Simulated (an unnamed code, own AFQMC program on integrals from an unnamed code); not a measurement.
# C₂H₆S (singlet): AFQMC on the coupled-cluster ladder as a free ligand, def2-SVP, part 2 of 2

unnamed code, Gaussian basis, and an in-house AFQMC program on its integrals; all values are calculated; def2-SVP, frozen cores. The steps go on from the part before.

## (9) CCSDT(Q) on RHF

in.yaml reads:

```yaml
crystal:
  periodic: [false, false, false]
  atoms:
    - {symbol: C, position_ang: [0.797781, 1.007135, 1.602117]}
    - {symbol: S, position_ang: [1.233409, 0.361222, -0.024142]}
    - {symbol: C, position_ang: [1.438270, -1.383620, 0.382454]}
    - {symbol: H, position_ang: [-0.133300, 0.557732, 1.981584]}
    - {symbol: H, position_ang: [1.605743, 0.846469, 2.333138]}
    - {symbol: H, position_ang: [0.641381, 2.089043, 1.487472]}
    - {symbol: H, position_ang: [2.244196, -1.537842, 1.116858]}
    - {symbol: H, position_ang: [0.504056, -1.824099, 0.764576]}
    - {symbol: H, position_ang: [1.711364, -1.900640, -0.548356]}
basis:
  gaussian: {orbitals: def2-SVP}
magnetization: {spin_polarized: false}
correlation: {method: ccsdt_q, electrons: outside_noble_gas}
```

Command:

```bash
> dft run in.yaml --threads 1 --pin off --events-out ev --progress --plain --max-ram 24576MiB --backend cuda --devices 0, --max-vram 18GiB
```

Standard output (excerpt; [...] marks lines left out):

```text
Functional definition: HF
  name "HF"
  cite "Fock, Z. Phys. 61, 126 (1930) doi:10.1007/BF01340294"
  parent pbe
[...]
1448 factors; integrals over basis functions are off by at most 2.0e-7 eV
[...]
mean field -12968.08269096 eV, -476.5682488106 hartree, gradient 2.6e-6 eV, S^2 0.000000; 0 other end points of the search recorded, 0 dependent functions left out
7 core orbitals not correlated: weight in the atoms' cores, before any rotation towards them, 1.000 or more for the frozen orbitals, at most 0.000 for the correlated occupied ones
reference -12968.08269096 eV, -476.5682488106 hartree; 10, 10 occupied and 59, 59 virtual orbitals, 1448 factors
second order -11.62180729 eV of doubles, -0.00000000 eV of singles
cycle   1  -12.49819613 eV  change   -8.8e-1 eV  update   8.5e-2
[...]
cycle  13  -13.28352832 eV  change   -5.9e-7 eV  update   2.8e-7
perturbative correction -0.01986669 eV, -0.0007300873 hartree
Total energy: -12981.38608597 eV, -477.0571395598 hartree
```

Wall time 22 s (1 × NVIDIA H100 80GB HBM3 with 1 thread of AMD EPYC 7R13 (Zen 3), shared host); peak host memory 0.81 GiB.

From the report: correlation -13.3034 eV; T1 0.008; largest double amplitude 0.03.

## (10) Phaseless AFQMC, CISD trial on RHF

It reads the integrals that the CCSD(T) run on this determinant wrote.

Command:

```bash
> afqmc ham --method phaseless --trial cisd --walkers 4000 --populations 20 --least-time 60 --time-step 0.005 --steps-per-block 50 --equilibration-blocks 28 --max-blocks 4000 --target-error 0.00016 --factor-cut 1e-05 --seed 7207 --release-times 0.24,0.5,1 --release-step 0.02 --release-every 4 --taylor-order 6
```

Standard output:

```text
orbitals 69  electrons 10 10  factors 574 of 766
reference energy -476.56824509 Eh
CCSD correlation -0.47387850 Eh in 10 cycles, weight of the determinant in the CISD state 0.8336
energy of the start -477.042119 Eh
 block  time / (1/Eh)  mean weight  energy / Eh
     1     0.250  0.9996  -477.028407
     2     0.500  0.9998  -477.035510
     3     0.750  0.9996  -477.041561
     4     1.000  0.9999  -477.046369
     5     1.250  1.0000  -477.050018
     6     1.500  1.0000  -477.051345
     7     1.750  1.0000  -477.053729
     8     2.000  1.0000  -477.055672
     9     2.250  0.9999  -477.056296
    10     2.500  1.0000  -477.055902
    13     3.250  1.0001  -477.056157
    16     4.000  0.9999  -477.057306
    19     4.750  0.9999  -477.057134
    22     5.500  1.0003  -477.056762
    25     6.250  1.0003  -477.058253
    28     7.000  0.9999  -477.057368
    31     7.750  0.9999  -477.057638
    34     8.500  1.0001  -477.058263
    37     9.250  0.9999  -477.057718
    40    10.000  1.0001  -477.057496
    43    10.750  1.0005  -477.056601
    46    11.500  1.0002  -477.056169
    49    12.250  1.0002  -477.058460
    52    13.000  0.9997  -477.057773
    55    13.750  1.0000  -477.056731
    58    14.500  0.9998  -477.056884
    61    15.250  0.9998  -477.058778
    64    16.000  1.0000  -477.058673
    67    16.750  1.0000  -477.057631
    70    17.500  0.9999  -477.056827
    73    18.250  1.0002  -477.055520
    76    19.000  0.9997  -477.056297
    79    19.750  1.0002  -477.057109
    82    20.500  0.9996  -477.056444
    85    21.250  1.0003  -477.057672
    88    22.000  1.0001  -477.056411
    91    22.750  1.0004  -477.057654
    94    23.500  0.9999  -477.058577
    97    24.250  1.0002  -477.056776
   100    25.000  1.0003  -477.056061
   103    25.750  1.0000  -477.056900
   106    26.500  0.9997  -477.057417
   109    27.250  1.0001  -477.056425
   112    28.000  1.0002  -477.055593
   115    28.750  0.9998  -477.056453
   118    29.500  0.9997  -477.058164
   121    30.250  0.9998  -477.058099
   124    31.000  1.0004  -477.058074
   127    31.750  0.9997  -477.056043
   130    32.500  1.0001  -477.056135
   133    33.250  0.9999  -477.057908
   136    34.000  0.9999  -477.056366
   139    34.750  1.0004  -477.055995
error from the spread of 20 populations
released: time / (1/Eh)  energy / Eh  error  mean overlap
  0.24  -477.057128  0.000145  0.9997
  0.50  -477.057423  0.000104  0.9960
  1.00  -477.057310  0.000209  0.9906
energy -477.057119 +/- 0.000158 Eh
```

Energy -12981.3855 ± 0.0043 eV. Caveats: constraint bias not in the error.

## (11) Phaseless AFQMC, single-determinant trial on RHF

It reads the integrals that the CCSD(T) run on this determinant wrote.

Command:

```bash
> afqmc ham --method phaseless --trial hf --walkers 4000 --populations 20 --least-time 40 --time-step 0.005 --steps-per-block 20 --equilibration-blocks 112 --max-blocks 4000 --target-error 0.00081 --factor-cut 1e-05 --seed 5509 --taylor-order 6
```

Standard output:

```text
orbitals 69  electrons 10 10  factors 574 of 766
reference energy -476.56824509 Eh
CCSD correlation -0.47387850 Eh in 10 cycles, weight of the determinant in the CISD state 0.8336
energy of the start -476.568245 Eh
 block  time / (1/Eh)  mean weight  energy / Eh
     1     0.100  1.0022  -476.682901
     2     0.200  1.0031  -476.769123
     3     0.300  1.0034  -476.833435
     4     0.400  1.0033  -476.879708
     5     0.500  1.0027  -476.913964
     6     0.600  1.0030  -476.942889
     7     0.700  1.0018  -476.962320
     8     0.800  1.0016  -476.979421
     9     0.900  1.0014  -476.993736
    10     1.000  1.0010  -477.003329
    17     1.700  0.9993  -477.039399
    25     2.500  0.9997  -477.053249
    33     3.300  1.0001  -477.064847
    41     4.100  1.0002  -477.058123
    49     4.900  0.9998  -477.060403
    57     5.700  0.9999  -477.060909
    65     6.500  0.9993  -477.056027
    73     7.300  1.0000  -477.056120
    81     8.100  1.0005  -477.060909
    89     8.900  1.0001  -477.050775
    97     9.700  1.0001  -477.057338
   105    10.500  1.0008  -477.062056
   113    11.300  1.0000  -477.056650
   121    12.100  1.0004  -477.055696
   129    12.900  1.0002  -477.055756
   137    13.700  1.0006  -477.062110
   145    14.500  0.9999  -477.057885
   153    15.300  1.0001  -477.062561
   161    16.100  0.9999  -477.052827
   169    16.900  1.0003  -477.065497
   177    17.700  1.0003  -477.067021
   185    18.500  1.0006  -477.066722
   193    19.300  0.9997  -477.057271
   201    20.100  1.0003  -477.065413
   209    20.900  0.9994  -477.058886
   217    21.700  1.0002  -477.066542
   225    22.500  1.0002  -477.058438
   233    23.300  1.0001  -477.056216
   241    24.100  0.9998  -477.061759
   249    24.900  1.0002  -477.060365
   257    25.700  1.0004  -477.065497
   265    26.500  1.0000  -477.066260
   273    27.300  0.9999  -477.059041
   281    28.100  0.9994  -477.055283
   289    28.900  1.0001  -477.062501
   297    29.700  1.0001  -477.058583
   305    30.500  0.9997  -477.053996
   313    31.300  1.0008  -477.068464
   321    32.100  0.9999  -477.050541
   329    32.900  0.9994  -477.057508
   337    33.700  1.0001  -477.066889
   345    34.500  1.0003  -477.062338
error from the spread of 20 populations
energy -477.060042 +/- 0.000803 Eh
```

Energy -12981.4651 ± 0.0218 eV. Caveats: constraint bias not in the error.

## (12) Free-projection AFQMC, CISD trial on RHF

It reads the integrals that the CCSD(T) run on this determinant wrote.

Command:

```bash
> afqmc ham --method free --trial cisd --walkers 4000 --time-step 0.03 --max-blocks 4000 --target-error 0.00032 --factor-cut 1e-05 --seed 8483 --times 0,0.21,0.42,0.81,1.2,1.8,2.4,3 --taylor-order 8
```

Standard output:

```text
orbitals 69  electrons 10 10  factors 574 of 766
reference energy -476.56824509 Eh
CCSD correlation -0.47387850 Eh in 10 cycles, weight of the determinant in the CISD state 0.8336
repeat  energy at the last time / Eh  error
    10  -477.056101  0.001155
    20  -477.056344  0.000672
    30  -477.056546  0.000523
    40  -477.056560  0.000491
time / (1/Eh)  energy / Eh  error  mean overlap
  0.00  -477.042155  0.000128  1.1996
  0.21  -477.049662  0.000101  1.2010
  0.42  -477.052986  0.000107  1.2025
  0.81  -477.055550  0.000131  1.2054
  1.20  -477.056583  0.000160  1.2070
  1.80  -477.056815  0.000165  1.2219
  2.40  -477.056917  0.000220  1.2289
  3.00  -477.056660  0.000459  1.2588
energy -477.056660 +/- 0.000459 Eh
```

Energy -12981.3730 ± 0.0125 eV. Caveats: remainder of the start not in the error.

## (13) UHF

Changes to in.yaml since step 9:

```diff
@@ -14,3 +14,4 @@
   gaussian: {orbitals: def2-SVP}
-magnetization: {spin_polarized: false}
-correlation: {method: ccsdt_q, electrons: outside_noble_gas}
+magnetization: {spin_polarized: true, initial_magnetization: 0}
+hamiltonian: {xc: hf}
+output: {orbitals: {seedname: orbitals}}
```

Command:

```bash
> dft run in.yaml --threads 1 --pin off --events-out ev --progress --plain --max-ram 24576MiB --backend cuda --devices 0, --max-vram 18GiB
```

Standard output:

```text
Functional definition: HF
  name "HF"
  cite "Fock, Z. Phys. 61, 126 (1930) doi:10.1007/BF01340294"
  parent pbe
  exchange = exact_x
  correlation = 0
766 factors; integrals over basis functions are off by at most 1.2e-3 eV
mean field evaluation 1: about -12966.8329 eV, gradient 1.4e1 eV
mean field evaluation 2: about -12966.8359 eV, gradient 1.4e1 eV
mean field evaluation 4: about -12968.0674 eV, gradient 1.6e0 eV
mean field evaluation 8: about -12968.0826 eV, gradient 3.2e-4 eV
mean field -12968.08258977 eV, -476.5682450919 hartree, gradient 9.6e-6 eV, S^2 0.000000; 0 other end points of the search recorded, 0 dependent functions left out
reference -12968.08258977 eV, -476.5682450919 hartree; 17, 17 occupied and 59, 59 virtual orbitals, 766 factors
Total energy: -12968.08258977 eV, -476.5682450919 hartree
```

It took 2.4 s on 1 × NVIDIA H100 80GB HBM3 with 1 thread of AMD EPYC 7R13 (Zen 3), shared host; peak host memory 1.6 GiB.

From the report: ⟨S²⟩ of the determinant 0.000 (pure singlet: 0.00).

## (14) All levels side by side

On the RHF determinant, counted from CCSDT(Q) (a yardstick, not exact):

| level | energy (eV) | from CCSDT(Q) (meV) | statistical error (meV) |
| --- | --- | --- | --- |
| HF | -12968.0826 | +13303.5 |  |
| MP2 | -12979.7044 | +1681.7 |  |
| CCSD | -12980.9775 | +408.6 |  |
| CCSD(T) | -12981.3413 | +44.8 |  |
| CCSDT(Q) | -12981.3861 | 0.0 |  |
| Phaseless AFQMC, CISD trial, step 0.005, 4000 walkers | -12981.3855 | +0.6 | 4.3 |
| Phaseless AFQMC, single-determinant trial, step 0.005, 4000 walkers | -12981.4651 | -79.0 | 21.8 |
| Free-projection AFQMC, CISD trial, step 0.03, 4000 walkers | -12981.3730 | +13.1 | 12.5 |

The functionals' totals stand on their own zeros and serve differences with other points: PBE -12994.319 eV; r2SCAN -13000.049 eV; PBE0 -12995.769 eV; B3LYP -13002.808 eV; wB97M-V -13000.015 eV; B2PLYP -12995.598 eV.

## (15) What came out

This closing draws on all 2 parts.

| quantity | value |
| --- | --- |
| CCSD(T) on RHF from CCSDT(Q) | +44.8 meV |
| Phaseless AFQMC, CISD trial on RHF from CCSDT(Q) | +0.6 ± 4.3 meV |
| Phaseless AFQMC, single-determinant trial on RHF from CCSDT(Q) | -79.0 ± 21.8 meV |
| Free-projection AFQMC, CISD trial on RHF from CCSDT(Q) | +13.1 ± 12.5 meV |

In words: On RHF the phaseless walk with the CISD trial lies +0.6 meV from CCSDT(Q), within three error bars. A single-determinant trial moves the result by -79.5 meV. Free projection has no constraint; at the last time it gives +13.1 ± 12.5 meV. Error bars are statistical and leave out the constraint, the time step and what remains of the start.
